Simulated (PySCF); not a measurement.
# AlF at B3LYP/cc-pVQZ

Wanted: a single-point energy of AlF. The job is set up through a Python script.

The calculation is run with PySCF 2.14.0.

4 further runs of the same task are left out: 4 set aside as unsound or not needed. Runs told in other sessions of the task aren't counted.

## Step 1: The system as given

AlF has 2 atoms, charge 0, and is taken as a singlet.

Bond lengths: Al1–F2 1.680 Å.

## Step 2: A single-point energy at B3LYP/cc-pVQZ

File run.py:

```python
from pyscf import gto, dft

mol = gto.Mole()
mol.atom = 'Al 0.000000 0.000000 0.000000; F 0.000000 0.000000 1.680000'
mol.verbose = 4
mol.spin = 0
mol.max_memory = 2480
mol.charge = 0
mol.basis = 'cc-pvqz'
mol.build()

mf = dft.RKS(mol, xc='b3lyp')
mf.grids.level = 5
mf.max_cycle = 100
mf.kernel()

e_tot = mf.e_tot
print('Final energy', e_tot)
```

Run with:

```console
$ OMP_NUM_THREADS=1 python run.py
```

Standard output:

```text
PySCF version 2.14.0

[INPUT] num. atoms = 2
[INPUT] num. electrons = 22
[INPUT] charge = 0
[INPUT] spin (= nelec alpha-beta = 2S) = 0
[INPUT] symmetry False subgroup None
[INPUT] Mole.unit = angstrom
[INPUT] Symbol           X                Y                Z      unit          X                Y                Z       unit  Magmom
[INPUT]  1 Al     0.000000000000   0.000000000000   0.000000000000 AA    0.000000000000   0.000000000000   0.000000000000 Bohr   0.0
[INPUT]  2 F      0.000000000000   0.000000000000   1.680000000000 AA    0.000000000000   0.000000000000   3.174739889269 Bohr   0.0

nuclear repulsion = 36.8534129033571
number of shells = 28
number of NR pGTOs = 155
number of NR cGTOs = 114
basis = cc-pvqz
ecp = {}

******** <class 'pyscf.dft.rks.RKS'> ********
method = RKS
initial guess = minao
damping factor = 0
level_shift factor = 0
DIIS = <class 'pyscf.scf.diis.CDIIS'>
diis_start_cycle = 1
diis_space = 8
diis_damp = 0
SCF conv_tol = 1e-09
SCF conv_tol_grad = None
SCF max_cycles = 100
direct_scf = True
direct_scf_tol = 1e-13
XC library pyscf.dft.libxc version 7.0.0
    S. Lehtola, C. Steigemann, M. J.T. Oliveira, and M. A.L. Marques.,  SoftwareX 7, 1–5 (2018)
XC functionals = b3lyp
    P. J. Stephens, F. J. Devlin, C. F. Chabalowski, and M. J. Frisch.,  J. Phys. Chem. 98, 11623 (1994)
radial grids:
    Treutler-Ahlrichs [JCP 102, 346 (1995); DOI:10.1063/1.469408] (M4) radial grids

becke partition: Becke, JCP 88, 2547 (1988); DOI:10.1063/1.454033
pruning grids: <function nwchem_prune>
grids dens level: 5
symmetrized grids: False
atomic radii adjust function: <function treutler_atomic_radii_adjust>
small_rho_cutoff = 0
Set gradient conv threshold to 3.16228e-05
Initial guess from minao.
tot grids = 86928
init E= -342.332257393435
  HOMO = -0.24987143085351  LUMO = -0.0618792495680407  gap/eV = 5.11553
cycle= 1 E= -342.337095905805  delta_E= -0.00484  |g|= 0.696  |ddm|= 3.81
  HOMO = -0.209998372371363  LUMO = -0.0545915240745451  gap/eV = 4.22884
cycle= 2 E= -341.895564446396  delta_E= 0.442  |g|= 1.78  |ddm|= 0.969
  HOMO = -0.259728665574698  LUMO = -0.0590760935624589  gap/eV = 5.46003
cycle= 3 E= -342.420314267432  delta_E= -0.525  |g|= 0.0224  |ddm|= 0.647
  HOMO = -0.258882947569028  LUMO = -0.05795852878512  gap/eV = 5.46743
cycle= 4 E= -342.42041555485  delta_E= -0.000101  |g|= 0.0138  |ddm|= 0.0554
  HOMO = -0.258570367087955  LUMO = -0.0577080473119551  gap/eV = 5.46574
cycle= 5 E= -342.420449968074  delta_E= -3.44e-05  |g|= 0.000976  |ddm|= 0.013
  HOMO = -0.25856493236612  LUMO = -0.0577112651843262  gap/eV = 5.46551
cycle= 6 E= -342.420450130071  delta_E= -1.62e-07  |g|= 0.000201  |ddm|= 0.00292
  HOMO = -0.258583572044017  LUMO = -0.0577255916792873  gap/eV = 5.46562
cycle= 7 E= -342.420450137271  delta_E= -7.2e-09  |g|= 3.64e-05  |ddm|= 0.000187
  HOMO = -0.258581351988042  LUMO = -0.0577247997100473  gap/eV = 5.46559
cycle= 8 E= -342.420450137467  delta_E= -1.96e-10  |g|= 5.01e-06  |ddm|= 2.14e-05
  HOMO = -0.258581570392074  LUMO = -0.0577249161853217  gap/eV = 5.46559
Extra cycle  E= -342.42045013746  delta_E= 7.79e-12  |g|= 9.28e-06  |ddm|= 7.02e-06
converged SCF energy = -342.42045013746
Final energy -342.42045013745957
```

It took 11 s on 1 thread of Intel Xeon at 2.30GHz, shared host; peak memory 0.58 GiB.

## Step 3: What came out

At B3LYP/cc-pVQZ:

| quantity | value |
| --- | --- |
| total energy | -342.42045 Eh |
| dipole moment | 1.58 D |
| HOMO energy | -7.04 eV |
| LUMO energy | -1.57 eV |
| HOMO–LUMO gap | 5.47 eV |
